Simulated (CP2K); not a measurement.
# PM3 run of C4H6 (Bicyclo[1.1.0]butane)

Aim: the energy change on altering one bond length of C4H6 (Bicyclo[1.1.0]butane) at PM3, from 2 runs. 

The results are computed with CP2K 2026.2.

3 further runs of the same task are left out: 3 that didn't finish.

**Experimental background.**

From NIST CCCBDB, for the gas: dipole moment 0.68 D.

The results are compared with them further down.

## (1) The structure to begin with

C4H6 has 10 atoms, charge 0, and is taken as a singlet. SMILES: `C1C2CC12`. The shape is that of a PBE0-D4/def2-TZVP optimisation.

Bond lengths: C1–C2 1.489 Å, C2–C3 1.490 Å, C1–C4 1.489 Å, C2–C4 1.478 Å, C3–C4 1.489 Å, C1–H5 1.086 Å, C1–H6 1.091 Å, C2–H7 1.077 Å, C3–H8 1.090 Å, C3–H9 1.087 Å, C4–H10 1.078 Å. Some angles: C1–C2–C3 98.3°, C1–C2–C4 60.2°, C3–C2–C4 60.3°, C2–C1–C4 59.5°, C2–C3–C4 59.5°, C1–C4–C2 60.3°, C1–C4–C3 98.3°, C2–C4–C3 60.3°, C1–C2–H7 130.1°, C3–C2–H7 130.2°.

## (2) A single-point energy at PM3

Contents of molecule.pdb:

```
HETATM    1 C    MOL A   1      -0.500   0.926  -0.506  1.00  0.00           C
HETATM    2 C    MOL A   1      -0.480  -0.554  -0.340  1.00  0.00           C
HETATM    3 C    MOL A   1       0.234  -0.614   0.966  1.00  0.00           C
HETATM    4 C    MOL A   1       0.762   0.223  -0.147  1.00  0.00           C
HETATM    5 H    MOL A   1      -0.581   1.307  -1.520  1.00  0.00           H
HETATM    6 H    MOL A   1      -0.999   1.538   0.247  1.00  0.00           H
HETATM    7 H    MOL A   1      -0.701  -1.335  -1.048  1.00  0.00           H
HETATM    8 H    MOL A   1      -0.207  -0.124   1.834  1.00  0.00           H
HETATM    9 H    MOL A   1       0.772  -1.531   1.190  1.00  0.00           H
HETATM   10 H    MOL A   1       1.700   0.165  -0.676  1.00  0.00           H
END
```

Contents of calc.inp:

```
&GLOBAL
 PROJECT calc
 RUN_TYPE ENERGY
 PRINT_LEVEL MEDIUM
&END GLOBAL
&FORCE_EVAL
 METHOD Quickstep
 &DFT
  ! Quickstep
  &QS
   METHOD PM3
   EPS_DEFAULT 1.0E-10
   &SE
    &COULOMB
     CUTOFF [angstrom] 50
     RC_RANGE [angstrom] 0
    &END COULOMB
    &EXCHANGE
     CUTOFF [angstrom] 50
     RC_RANGE [angstrom] 0
    &END EXCHANGE
   &END SE
  &END QS
  &POISSON
   PERIODIC NONE
   POISSON_SOLVER ANALYTIC
  &END POISSON
  ! self-consistent field
  &SCF
   SCF_GUESS ATOMIC
   EPS_SCF 1.0E-06
   MAX_SCF 30
   &OT
    MINIMIZER DIIS
    PRECONDITIONER FULL_ALL
   &END OT
   &OUTER_SCF
    EPS_SCF 1.0E-06
    MAX_SCF 5
   &END OUTER_SCF
  &END SCF
  &PRINT
   &MOMENTS
    PERIODIC F
    REFERENCE COM
    MAX_MOMENT 1
   &END MOMENTS
   &MO_CUBES
    NLUMO 3
    NHOMO -1
    WRITE_CUBE F
   &END MO_CUBES
   &HIRSHFELD OFF
   &END HIRSHFELD
  &END PRINT
 &END DFT
 ! structure
 &SUBSYS
  ! vacuum box
  &CELL
   ABC 10.7 11.1 11.4
   PERIODIC NONE
  &END CELL
  &TOPOLOGY
   COORD_FILE_NAME molecule.pdb
   COORD_FILE_FORMAT PDB
   CONN_FILE_FORMAT OFF
   &CENTER_COORDINATES
   &END CENTER_COORDINATES
  &END TOPOLOGY
 &END SUBSYS
&END FORCE_EVAL
```

Started as:

```bash
$ OMP_NUM_THREADS=1 cp2k.psmp -i calc.inp > calc.out 2>&1
```

The log of the run:

```text
CP2K| version string:                                       CP2K version 2026.2
[...]
 GLOBAL| Method name                                                        CP2K
[...]
 GLOBAL| Run type                                                         ENERGY
[...]
                             - Atoms:                                         10
[...]
                             - Spherical basis functions:                     22
[...]
 Number of electrons:                                                         22
[...]
     1 OT DIIS     0.15E+00    0.0     0.34947883       -15.6161526897 -1.56E+01
[...]
     8 OT DIIS     0.15E+00    0.0     0.00000031       -20.7039809481 -9.61E-11
  *** SCF run converged in     8 steps ***
  Core-core repulsion energy [eV]:                           1411.11963611940223
  Core Hamiltonian energy [eV]:                              -844.56235580633427
  Two-electron integral energy [eV]:                        -2259.88250649982820
  Electronic energy [eV]:                                   -1974.50360905624802
  Total energy [eV]:                                         -563.38397293684613
  Atomic reference energy [eV]:                               566.55769702578766
  Heat of formation [kcal/mol]:                                73.18782195694433
[...]
 SE_DIPOLE| Moment [Debye]         -0.25523857       0.29695556       0.43760050
 SE_DIPOLE| Derivative [a.u.]       0.00000000       0.00000000       0.00000000
 *** WARNING in qs_scf_post_se.F:140 :: Printing of MO cube files not ***
 *** implemented for Semi-Empirical method.                           ***
 ENERGY| Total FORCE_EVAL ( QS ) energy [hartree]            -20.703980948073124
[...]
```

Wall time 0.56 s (1 thread of Arm Neoverse V1, shared host).

## (3) The distorted shape, same level

Contents of molecule.pdb:

```
HETATM    1 C    MOL A   1      -0.436   0.622   0.305  1.00  0.00           C
HETATM    2 C    MOL A   1      -0.415  -0.858   0.471  1.00  0.00           C
HETATM    3 C    MOL A   1       0.299  -0.919   1.777  1.00  0.00           C
HETATM    4 C    MOL A   1       0.827  -0.082   0.664  1.00  0.00           C
HETATM    5 H    MOL A   1      -0.581   1.307  -1.520  1.00  0.00           H
HETATM    6 H    MOL A   1      -0.934   1.233   1.058  1.00  0.00           H
HETATM    7 H    MOL A   1      -0.636  -1.640  -0.237  1.00  0.00           H
HETATM    8 H    MOL A   1      -0.142  -0.428   2.646  1.00  0.00           H
HETATM    9 H    MOL A   1       0.837  -1.835   2.002  1.00  0.00           H
HETATM   10 H    MOL A   1       1.764  -0.140   0.135  1.00  0.00           H
END
```

Contents of mol.inp:

```
&global
 project_name mol
 run_type ENERGY
 print_level MEDIUM
&end global

&force_eval
 method QUICKSTEP
 &dft
  &qs
   method PM3
   eps_default 1.0E-10
   &se
    &coulomb
     cutoff [angstrom] 50
     rc_range [angstrom] 0
    &end coulomb
    &exchange
     cutoff [angstrom] 50
     rc_range [angstrom] 0
    &end exchange
   &end se
  &end qs
  &poisson
   periodic NONE
   poisson_solver ANALYTIC
  &end poisson
  &scf
   scf_guess ATOMIC
   eps_scf 1.0E-06
   max_scf 30
   &ot
    minimizer DIIS
    preconditioner FULL_ALL
   &end ot
   &outer_scf
    eps_scf 1.0E-06
    max_scf 5
   &end outer_scf
  &end scf
  &print
   &moments
    periodic F
    reference COM
    max_moment 1
   &end moments
   &mo_cubes
    nlumo 3
    nhomo -1
    write_cube F
   &end mo_cubes
   &hirshfeld OFF
   &end hirshfeld
  &end print
 &end dft
 &subsys
  &cell
   abc 10.7 11.1 12.2
   periodic NONE
  &end cell
  &topology
   coord_file_name molecule.pdb
   coord_file_format PDB
   conn_file_format OFF
   &center_coordinates
   &end center_coordinates
  &end topology
 &end subsys
&end force_eval
```

Started as:

```bash
$ OMP_NUM_THREADS=1 cp2k.psmp -i mol.inp > mol.out 2>&1
```

The log of the run:

```text
CP2K| version string:                                       CP2K version 2026.2
[...]
 GLOBAL| Method name                                                        CP2K
[...]
 GLOBAL| Run type                                                         ENERGY
[...]
                             - Atoms:                                         10
[...]
                             - Spherical basis functions:                     22
[...]
 Number of electrons:                                                         22
[...]
     1 OT DIIS     0.15E+00    0.0     0.35217670       -15.6006168236 -1.56E+01
[...]
     8 OT DIIS     0.15E+00    0.0     0.00000021       -20.5536287616 -6.49E-11
  *** SCF run converged in     8 steps ***
  Core-core repulsion energy [eV]:                           1378.59706551210820
  Core Hamiltonian energy [eV]:                              -838.77450685707004
  Two-electron integral energy [eV]:                        -2198.23048106565830
  Electronic energy [eV]:                                   -1937.88974738989896
  Total energy [eV]:                                         -559.29268187779110
  Atomic reference energy [eV]:                               566.55769702578766
  Heat of formation [kcal/mol]:                               167.53524259363161
[...]
 SE_DIPOLE| Moment [Debye]         -0.26776664       0.36936135       0.24315718
 SE_DIPOLE| Derivative [a.u.]       0.00000000       0.00000000       0.00000000
 *** WARNING in qs_scf_post_se.F:140 :: Printing of MO cube files not ***
 *** implemented for Semi-Empirical method.                           ***
 ENERGY| Total FORCE_EVAL ( QS ) energy [hartree]            -20.553628761627110
[...]
```

Wall time 0.56 s (1 thread of Arm Neoverse V1, shared host).

## (4) Outcome

Level: PM3.

```
                                                         quantity           value
                                        first shape: total energy    -20.70398 Eh
                                       first shape: dipole moment          0.59 D
                                   first shape: heat of formation   73.2 kcal/mol
                                    distorted shape: total energy    -20.55363 Eh
                                   distorted shape: dipole moment          0.52 D
                               distorted shape: heat of formation  167.5 kcal/mol
energy change with the C1–H5 bond stretched from 1.086 to 1.955 Å        4.091 eV
```

One bond (distorted shape) is far stretched, which a spin-restricted single reference describes badly. With the C1–H5 bond stretched from 1.086 to 1.955 Å the energy rises by 4.09 eV (94 kcal/mol). The first shape isn't relaxed at this level, so the change isn't measured from a minimum. A restricted reference can't describe the breaking bond well at this length. The measured dipole moment is 0.68 D (NIST CCCBDB); the computed value is 0.09 D (14 %) too low.
